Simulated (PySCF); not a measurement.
# PBE/def2-TZVPPD run of N2 (nitrogen)

What is the vertical ionisation energy of N2 (nitrogen) at PBE/def2-TZVPPD? 

Program for the calculation: PySCF 2.14.0.

3 further runs of the same task are left out: 3 set aside as unsound or not needed. Runs told in other sessions of the task aren't counted.

**Experimental background.**

NIST CCCBDB quotes, for the gas: vertical ionisation energy 15.58 eV.

The runs below are set against these values where they give the same quantity.

## 1. The molecule

N2 has 2 atoms, charge 0, and is taken as a singlet. SMILES: `N#N`. Geometry: relaxed at PBE0-D4/def2-TZVP.

Bond lengths: N1–N2 1.090 Å.

## 2. The energy at PBE/def2-TZVPPD

Input file run.py:

```python
# N#N
from pyscf import gto, dft

molecule = gto.M(
    atom='''
N    0.465500  -0.150300   0.239800
N   -0.465500   0.150300  -0.239800
''',
    verbose=4,
    basis='def2-tzvppd',
    max_memory=1860,
)

calc0 = dft.RKS(molecule, xc='pbe')
calc0.grids.level = 5
calc0.conv_tol = 1e-10
calc0.kernel()
if not calc0.converged:
    calc0 = calc0.newton().run(calc0.mo_coeff, calc0.mo_occ)

energy = calc0.e_tot
print(f'total energy: {energy:.8f} hartree')
```

The run is started by

```sh
$ OMP_NUM_THREADS=1 python run.py
```

Output:

```text
PySCF version 2.14.0

[INPUT] num. atoms = 2
[INPUT] num. electrons = 14
[INPUT] charge = 0
[INPUT] spin (= nelec alpha-beta = 2S) = 0
[INPUT] symmetry False subgroup None
[INPUT] Mole.unit = angstrom
[INPUT] Symbol           X                Y                Z      unit          X                Y                Z       unit  Magmom
[INPUT]  1 N      0.465500000000  -0.150300000000   0.239800000000 AA    0.879667510985  -0.284025836522   0.453156324671 Bohr   0.0
[INPUT]  2 N     -0.465500000000   0.150300000000  -0.239800000000 AA   -0.879667510985   0.284025836522  -0.453156324671 Bohr   0.0

nuclear repulsion = 23.7983417806894
number of shells = 26
number of NR pGTOs = 104
number of NR cGTOs = 74
basis = def2-tzvppd
ecp = {}

******** <class 'pyscf.dft.rks.RKS'> ********
method = RKS
initial guess = minao
damping factor = 0
level_shift factor = 0
DIIS = <class 'pyscf.scf.diis.CDIIS'>
diis_start_cycle = 1
diis_space = 8
diis_damp = 0
SCF conv_tol = 1e-10
SCF conv_tol_grad = None
SCF max_cycles = 50
direct_scf = True
direct_scf_tol = 1e-13
XC library pyscf.dft.libxc version 7.0.0
    S. Lehtola, C. Steigemann, M. J.T. Oliveira, and M. A.L. Marques.,  SoftwareX 7, 1–5 (2018)
XC functionals = pbe
    J. P. Perdew, K. Burke, and M. Ernzerhof.,  Phys. Rev. Lett. 77, 3865 (1996)
    J. P. Perdew, K. Burke, and M. Ernzerhof.,  Phys. Rev. Lett. 78, 1396 (1997)
    J. P. Perdew, K. Burke, and M. Ernzerhof.,  Phys. Rev. Lett. 77, 3865 (1996)
    J. P. Perdew, K. Burke, and M. Ernzerhof.,  Phys. Rev. Lett. 78, 1396 (1997)
radial grids:
    Treutler-Ahlrichs [JCP 102, 346 (1995); DOI:10.1063/1.469408] (M4) radial grids

becke partition: Becke, JCP 88, 2547 (1988); DOI:10.1063/1.454033
pruning grids: <function nwchem_prune>
grids dens level: 5
symmetrized grids: False
atomic radii adjust function: <function treutler_atomic_radii_adjust>
small_rho_cutoff = 0
Set gradient conv threshold to 1e-05
Initial guess from minao.
tot grids = 84232
init E= -109.625285000752
  HOMO = -0.383165615422591  LUMO = -0.0552463789771201  gap/eV = 8.92314
cycle= 1 E= -109.450907337117  delta_E= 0.174  |g|= 0.101  |ddm|= 1.33
  HOMO = -0.372811218289968  LUMO = -0.0651132736702024  gap/eV = 8.37289
cycle= 2 E= -109.452165313213  delta_E= -0.00126  |g|= 0.0184  |ddm|= 0.136
  HOMO = -0.379340970725458  LUMO = -0.0688703342576804  gap/eV = 8.44834
cycle= 3 E= -109.452210785568  delta_E= -4.55e-05  |g|= 0.00961  |ddm|= 0.0268
  HOMO = -0.376964044943158  LUMO = -0.0666765106617272  gap/eV = 8.44335
cycle= 4 E= -109.452230674113  delta_E= -1.99e-05  |g|= 0.000442  |ddm|= 0.0064
  HOMO = -0.376968654866261  LUMO = -0.0667109992699733  gap/eV = 8.44254
cycle= 5 E= -109.452230709841  delta_E= -3.57e-08  |g|= 3.29e-05  |ddm|= 0.000357
  HOMO = -0.376976750088794  LUMO = -0.0667163270355524  gap/eV = 8.44262
cycle= 6 E= -109.452230710034  delta_E= -1.93e-10  |g|= 1.85e-06  |ddm|= 3.67e-05
  HOMO = -0.376976080773446  LUMO = -0.0667156843059893  gap/eV = 8.44262
cycle= 7 E= -109.452230710034  delta_E= -3.13e-13  |g|= 7.68e-08  |ddm|= 1.77e-06
  HOMO = -0.376976119616913  LUMO = -0.0667157232218747  gap/eV = 8.44262
Extra cycle  E= -109.452230710035  delta_E= -3.69e-13  |g|= 7.08e-08  |ddm|= 1.2e-07
converged SCF energy = -109.452230710035
total energy: -109.45223071 hartree
```

Wall time 3.6 s (1 thread of Arm Neoverse V1, shared host); peak memory 0.33 GiB.

## 3. The doublet cation

Input file run.py:

```python
from pyscf import gto, dft

mol = gto.M(
    atom='''
N      0.465500    -0.150300     0.239800
N     -0.465500     0.150300    -0.239800
''',
    max_memory=1860,
    verbose=3,
    charge=1,
    basis='def2-tzvppd',
    spin=1,
)

calc0 = dft.UKS(mol)
calc0.xc = 'pbe'
calc0.conv_tol = 1e-10
calc0.grids.level = 5
calc0.kernel()
if not calc0.converged:
    calc0 = calc0.newton().run(calc0.mo_coeff, calc0.mo_occ)

e_final = calc0.e_tot
print('E = %.10f Eh' % e_final)
```

The run is started by

```sh
$ OMP_NUM_THREADS=1 python run.py
```

Output:

```text
converged SCF energy = -108.886401781666  <S^2> = 0.75226942  2S+1 = 2.0022681
E = -108.8864017817 Eh
```

It took 5.4 s on 1 thread of Arm Neoverse V1, shared host; peak memory 0.34 GiB.

## 4. What came out

At PBE/def2-TZVPPD:

| quantity | value |
| --- | --- |
| singlet N2: total energy | -109.45223 Eh |
| singlet N2: dipole moment | 0.00 D |
| singlet N2: HOMO energy | -10.26 eV |
| singlet N2: LUMO energy | -1.82 eV |
| singlet N2: HOMO–LUMO gap | 8.44 eV |
| doublet cation: total energy | -108.88640 Eh |
| doublet cation: HOMO energy (highest over α and β) | -22.59 eV |
| doublet cation: LUMO energy (lowest over α and β) | -20.62 eV |
| doublet cation: ⟨S²⟩ | 0.752 |
| vertical ionisation energy (to the doublet cation) | 15.397 eV |

Removing an electron at fixed nuclei costs 15.40 eV (1486 kJ/mol). The negative HOMO energy of the first species, 10.26 eV, lies 5.14 eV below that difference. The measured vertical value is 15.58 eV (NIST CCCBDB): this level is 0.18 eV (1.2 %) too low.
